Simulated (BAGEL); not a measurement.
**C3H8 (propane): levels of theory compared**

We compute a comparison of 3 runs (HF/3-21G, HF/6-31G*, HF/def2-SVP) of C3H8 (propane). 

The results are computed with BAGEL 1.2.2.

**What is known from experiment.**

Q: How long are the bonds?
A: The C–C bond length is $1.52226 \pm 0.00006$ Å [2]. The C–H lengths are $1.08940 \pm 0.00022$ Å for the methyl hydrogen in the plane of the carbon atoms, $1.09087 \pm 0.00010$ Å for the methyl hydrogens out of that plane, and $1.09184 \pm 0.00015$ Å in the methylene group [2].

Q: What are the bond angles?
A: The C–C–C angle is $112.070 \pm 0.006^\circ$ [2]. The H–C–H angle is $106.448 \pm 0.044^\circ$ in the methylene group and $107.642 \pm 0.031^\circ$ between the two out-of-plane methyl hydrogens [2].

Q: How was this structure obtained?
A: It is a semiexperimental equilibrium structure, from a weighted fit to the gas-phase rotational constants of six isotopologues, corrected with MP2 rovibrational terms [2]. A second fit, with a different weighting (IRLS), moves the bond lengths by up to about $0.0004$ Å [2], which is more than the uncertainties given above.

Q: What are the rotational constants?
A: For the vibrational ground state of the parent isotopologue, $A_0 = 29207.47$ MHz, $B_0 = 8445.97$ MHz and $C_0 = 7459.00$ MHz, quoted from earlier work [2]. Zero-point motion makes these constants lower, by roughly 1%, than those of the static equilibrium structure, to which the lengths and angles above already refer.

Q: How strongly does the molecule bind a positron?
A: Resonant annihilation of positrons in the low-pressure gas gives a binding energy of $16 \pm 3$ meV for the neutral molecule [1]. This is described as an improved measurement; an earlier one, quoted in the same paper, gave $10$ meV [1].

Sources

[1] "Effect of chlorination on positron binding to hydrocarbons: experiment and theory" (2021, arXiv:2104.05338)
[2] "Equilibrium Structures of Propane and 2,2-Difluoropropane and Comparison with Other Two-Top Molecules" (2024, doi:10.3390/molecules29204877)

This is context; the session makes no direct comparison.

### 1 The molecule

C3H8: 11 atoms, total charge 0, spin state singlet. As SMILES, `CCC`. The C1–H6 distance was set to 1.967 Å, away from the relaxed value. At this shape a bond of the SMILES string is far longer than usual.

Bond lengths: C1–C2 1.519 Å, C2–C3 1.519 Å, C1–H4 1.094 Å, C1–H5 1.094 Å, C2–H7 1.095 Å, C2–H8 1.095 Å, C3–H9 1.093 Å, C3–H10 1.094 Å, C3–H11 1.094 Å. Some angles: C1–C2–C3 112.7°, C1–C2–H7 109.5°, C1–C2–H8 109.5°, C3–C2–H7 109.5°, C3–C2–H8 109.5°, C2–C1–H4 111.1°, C2–C1–H5 111.1°, C2–C3–H9 111.7°, C2–C3–H10 111.0°, C2–C3–H11 111.1°.

### 2 The energy at HF/3-21G (density fitting with qzvpp-jkfit) (run 1)

hf.json

```json
{ "bagel": [

{
  "title": "molecule",
  "basis": "3-21g",
  "df_basis": "qzvpp-jkfit",
  "angstrom": true,
  "geometry": [
    { "atom": "C", "xyz": [      -0.233118,       0.123558,      -0.867868 ] },
    { "atom": "C", "xyz": [       0.475382,      -0.415642,       0.363232 ] },
    { "atom": "C", "xyz": [       1.523682,      -1.462142,       0.025132 ] },
    { "atom": "H", "xyz": [      -0.741018,      -0.678142,      -1.411668 ] },
    { "atom": "H", "xyz": [       0.477082,       0.588258,      -1.557968 ] },
    { "atom": "H", "xyz": [      -1.581700,       1.475200,      -0.396800 ] },
    { "atom": "H", "xyz": [       0.946382,       0.411358,       0.905332 ] },
    { "atom": "H", "xyz": [      -0.261618,      -0.845442,       1.050032 ] },
    { "atom": "H", "xyz": [       2.022382,      -1.838542,       0.921432 ] },
    { "atom": "H", "xyz": [       2.292082,      -1.049542,      -0.635068 ] },
    { "atom": "H", "xyz": [       1.074382,      -2.316442,      -0.489568 ] }
  ]
},

{
  "title": "hf"
},

{
  "title": "print",
  "file": "orbitals.molden",
  "orbitals": true
}

]}
```

Started as:

```console
$ BAGEL_NUM_THREADS=1 BAGEL hf.json > hf.out
```

The program printed:

```text
* using 1 threads per process

  ===============================================================
  ===============================================================

  *** Geometry ***

  { "atom" : "C", "xyz" : [     -0.440529,      0.233491,     -1.640033 ] },
  { "atom" : "C", "xyz" : [      0.898342,     -0.785450,      0.686409 ] },
  { "atom" : "C", "xyz" : [      2.879342,     -2.763048,      0.047493 ] },
  { "atom" : "H", "xyz" : [     -1.400321,     -1.281503,     -2.667666 ] },
  { "atom" : "H", "xyz" : [      0.901554,      1.111647,     -2.944133 ] },
  { "atom" : "H", "xyz" : [     -2.988980,      2.787724,     -0.749843 ] },
  { "atom" : "H", "xyz" : [      1.788403,      0.777354,      1.710830 ] },
  { "atom" : "H", "xyz" : [     -0.494386,     -1.597654,      1.984273 ] },
  { "atom" : "H", "xyz" : [      3.821748,     -3.474341,      1.741254 ] },
  { "atom" : "H", "xyz" : [      4.331407,     -1.983347,     -1.200105 ] },
  { "atom" : "H", "xyz" : [      2.030288,     -4.377441,     -0.925149 ] },

  Number of auxiliary basis functions:      369

  Since a DF basis is specified, we compute 2- and 3-index integrals:
    o Being stored without compression. Storage requirement is 0.005 GB

  Number of basis functions:       43
  Number of electrons      :       26

    * METHOD: MOLECULE                             0.10

  *** RHF ***

  === Nuclear Repulsion ===
    80.6376735756

      * DIIS with orbital gradients will be used.

  === RHF iteration (3-21g) ===
      0       -117.40078665          0.02050106           0.01
      1       -117.45855369          0.00700415           0.01
      2       -117.46715243          0.00252465           0.01
      3       -117.46824225          0.00036074           0.01
      4       -117.46827122          0.00011372           0.01
      5       -117.46827572          0.00001608           0.01
      6       -117.46827582          0.00000421           0.01
      7       -117.46827582          0.00000131           0.01
      8       -117.46827582          0.00000026           0.01
      9       -117.46827582          0.00000009           0.01
     10       -117.46827582          0.00000003           0.01
     11       -117.46827582          0.00000001           0.01
    * SCF iteration converged.

    * Permanent dipole moment:
           (   -0.440721,     0.428478,     0.039703) a.u.

    * METHOD: HF                                   0.23

    * METHOD: PRINT                                0.01

  ===============================================================
```

Wall time 0.46 s (1 thread of Arm Neoverse V1, shared host).

### 3 The energy at HF/6-31G(d) (density fitting with qzvpp-jkfit, spherical functions) (run 2)

hf.json

```json
{ "bagel": [

{
  "title": "molecule",
  "basis": "6-31gs.json",
  "df_basis": "qzvpp-jkfit",
  "angstrom": "true",
  "geometry": [
    { "atom": "C", "xyz": [   -0.233118,    0.123558,   -0.867868 ] },
    { "atom": "C", "xyz": [    0.475382,   -0.415642,    0.363232 ] },
    { "atom": "C", "xyz": [    1.523682,   -1.462142,    0.025132 ] },
    { "atom": "H", "xyz": [   -0.741018,   -0.678142,   -1.411668 ] },
    { "atom": "H", "xyz": [    0.477082,    0.588258,   -1.557968 ] },
    { "atom": "H", "xyz": [   -1.581700,    1.475200,   -0.396800 ] },
    { "atom": "H", "xyz": [    0.946382,    0.411358,    0.905332 ] },
    { "atom": "H", "xyz": [   -0.261618,   -0.845442,    1.050032 ] },
    { "atom": "H", "xyz": [    2.022382,   -1.838542,    0.921432 ] },
    { "atom": "H", "xyz": [    2.292082,   -1.049542,   -0.635068 ] },
    { "atom": "H", "xyz": [    1.074382,   -2.316442,   -0.489568 ] }
  ]
},
{ "title": "hf", "charge": 0 },
{ "title": "print", "file": "orbitals.molden", "orbitals": "true" }

]}
```

The basis set 6-31G* is read from a file made from the Basis Set Exchange's data (not shown).

Started as:

```console
$ BAGEL_NUM_THREADS=1 BAGEL hf.json > hf.out
```

The program printed:

```text
* using 1 threads per process

  ===============================================================
  ===============================================================

  *** Geometry ***

  { "atom" : "C", "xyz" : [     -0.440529,      0.233491,     -1.640033 ] },
  { "atom" : "C", "xyz" : [      0.898342,     -0.785450,      0.686409 ] },
  { "atom" : "C", "xyz" : [      2.879342,     -2.763048,      0.047493 ] },
  { "atom" : "H", "xyz" : [     -1.400321,     -1.281503,     -2.667666 ] },
  { "atom" : "H", "xyz" : [      0.901554,      1.111647,     -2.944133 ] },
  { "atom" : "H", "xyz" : [     -2.988980,      2.787724,     -0.749843 ] },
  { "atom" : "H", "xyz" : [      1.788403,      0.777354,      1.710830 ] },
  { "atom" : "H", "xyz" : [     -0.494386,     -1.597654,      1.984273 ] },
  { "atom" : "H", "xyz" : [      3.821748,     -3.474341,      1.741254 ] },
  { "atom" : "H", "xyz" : [      4.331407,     -1.983347,     -1.200105 ] },
  { "atom" : "H", "xyz" : [      2.030288,     -4.377441,     -0.925149 ] },

  Number of auxiliary basis functions:      369

  Since a DF basis is specified, we compute 2- and 3-index integrals:
    o Being stored without compression. Storage requirement is 0.010 GB

  Number of basis functions:       58
  Number of electrons      :       26

    * METHOD: MOLECULE                             0.12

  *** RHF ***

  === Nuclear Repulsion ===
    80.6376735756

      * DIIS with orbital gradients will be used.

  === RHF iteration (6-31gs.json) ===
      0       -118.01298063          0.01904336           0.02
      1       -118.09908530          0.00833711           0.02
      2       -118.11779188          0.00247029           0.02
      3       -118.11969068          0.00037409           0.02
      4       -118.11974144          0.00011989           0.02
      5       -118.11974979          0.00002568           0.02
      6       -118.11975018          0.00000559           0.02
      7       -118.11975019          0.00000194           0.02
      8       -118.11975019          0.00000050           0.02
      9       -118.11975019          0.00000015           0.02
     10       -118.11975019          0.00000004           0.02
     11       -118.11975019          0.00000002           0.02
     12       -118.11975019          0.00000000           0.02
    * SCF iteration converged.

    * Permanent dipole moment:
           (   -0.507342,     0.493094,     0.044283) a.u.

    * METHOD: HF                                   0.34

    * METHOD: PRINT                                0.01

  ===============================================================
```

Wall time 0.6 s (1 thread of Arm Neoverse V1, shared host).

### 4 The energy at HF/def2-SVP (density fitting with qzvpp-jkfit) (run 3)

calc.json

```json
{ "bagel" : [

{
  "title" : "molecule",
  "basis" : "svp",
  "df_basis" : "qzvpp-jkfit",
  "angstrom" : true,
  "geometry" : [
    { "atom" : "C", "xyz" : [      -0.233118,       0.123558,      -0.867868 ] },
    { "atom" : "C", "xyz" : [       0.475382,      -0.415642,       0.363232 ] },
    { "atom" : "C", "xyz" : [       1.523682,      -1.462142,       0.025132 ] },
    { "atom" : "H", "xyz" : [      -0.741018,      -0.678142,      -1.411668 ] },
    { "atom" : "H", "xyz" : [       0.477082,       0.588258,      -1.557968 ] },
    { "atom" : "H", "xyz" : [      -1.581700,       1.475200,      -0.396800 ] },
    { "atom" : "H", "xyz" : [       0.946382,       0.411358,       0.905332 ] },
    { "atom" : "H", "xyz" : [      -0.261618,      -0.845442,       1.050032 ] },
    { "atom" : "H", "xyz" : [       2.022382,      -1.838542,       0.921432 ] },
    { "atom" : "H", "xyz" : [       2.292082,      -1.049542,      -0.635068 ] },
    { "atom" : "H", "xyz" : [       1.074382,      -2.316442,      -0.489568 ] }
  ]
},

{
  "title" : "hf"
},

{
  "title" : "print",
  "file" : "orbitals.molden",
  "orbitals" : true
}

]}
```

Started as:

```console
$ BAGEL_NUM_THREADS=1 BAGEL calc.json > calc.out
```

The program printed:

```text
* using 1 threads per process

  ===============================================================
  ===============================================================

  *** Geometry ***

  { "atom" : "C", "xyz" : [     -0.440529,      0.233491,     -1.640033 ] },
  { "atom" : "C", "xyz" : [      0.898342,     -0.785450,      0.686409 ] },
  { "atom" : "C", "xyz" : [      2.879342,     -2.763048,      0.047493 ] },
  { "atom" : "H", "xyz" : [     -1.400321,     -1.281503,     -2.667666 ] },
  { "atom" : "H", "xyz" : [      0.901554,      1.111647,     -2.944133 ] },
  { "atom" : "H", "xyz" : [     -2.988980,      2.787724,     -0.749843 ] },
  { "atom" : "H", "xyz" : [      1.788403,      0.777354,      1.710830 ] },
  { "atom" : "H", "xyz" : [     -0.494386,     -1.597654,      1.984273 ] },
  { "atom" : "H", "xyz" : [      3.821748,     -3.474341,      1.741254 ] },
  { "atom" : "H", "xyz" : [      4.331407,     -1.983347,     -1.200105 ] },
  { "atom" : "H", "xyz" : [      2.030288,     -4.377441,     -0.925149 ] },

  Number of auxiliary basis functions:      369

  Since a DF basis is specified, we compute 2- and 3-index integrals:
    o Being stored without compression. Storage requirement is 0.020 GB

  Number of basis functions:       82
  Number of electrons      :       26

    * METHOD: MOLECULE                             0.15

  *** RHF ***

  === Nuclear Repulsion ===
    80.6376735756

      * DIIS with orbital gradients will be used.

  === RHF iteration (svp) ===
      0       -117.87563743          0.01738707           0.03
      1       -118.00037975          0.00994497           0.03
      2       -118.03871353          0.00174798           0.03
      3       -118.04096447          0.00040024           0.03
      4       -118.04105543          0.00010536           0.03
      5       -118.04106984          0.00003496           0.03
      6       -118.04107093          0.00000761           0.03
      7       -118.04107098          0.00000230           0.03
      8       -118.04107098          0.00000086           0.03
      9       -118.04107098          0.00000018           0.03
     10       -118.04107098          0.00000006           0.03
     11       -118.04107098          0.00000002           0.03
     12       -118.04107098          0.00000001           0.03
    * SCF iteration converged.

    * Permanent dipole moment:
           (   -0.513415,     0.498771,     0.043020) a.u.

    * METHOD: HF                                   0.51

    * METHOD: PRINT                                0.02

  ===============================================================
```

It took 0.8 s on 1 thread of Arm Neoverse V1, shared host.

### 5 Overview of the runs

| run | level | energy (Eh) | dipole moment (D) | HOMO energy (eV) | LUMO energy (eV) | wall time |
| --- | --- | --- | --- | --- | --- | --- |
| 1 | HF/3-21G (density fitting with qzvpp-jkfit) | -117.468276 | 1.57 | -9.69 | 2.99 | 0.46 s |
| 2 | HF/6-31G* (density fitting with qzvpp-jkfit, spherical functions) | -118.119750 | 1.80 | -9.78 | 2.75 | 0.6 s |
| 3 | HF/def2-SVP (density fitting with qzvpp-jkfit) | -118.041071 | 1.82 | -9.91 | 2.37 | 0.8 s |

### 6 Outcome

| quantity | value |
| --- | --- |
| run 3: total energy | -118.04107 Eh |
| run 3: dipole moment | 1.82 D |
| run 3: HOMO energy | -9.91 eV |
| run 3: LUMO energy | 2.37 eV |
| run 3: HOMO–LUMO gap | 12.28 eV |

In words: The dipole moment (its size) runs from 1.57 D (HF/3-21G) to 1.82 D (HF/def2-SVP). The HOMO–LUMO gap runs from 12.28 eV (HF/def2-SVP) to 12.69 eV (HF/3-21G). In all runs a closed-shell determinant meets a far-stretched bond; if it breaks into open shells, such a determinant describes it badly, and no broken-symmetry solution was shown. All runs together took 1.9 s, the longest 0.8 s.
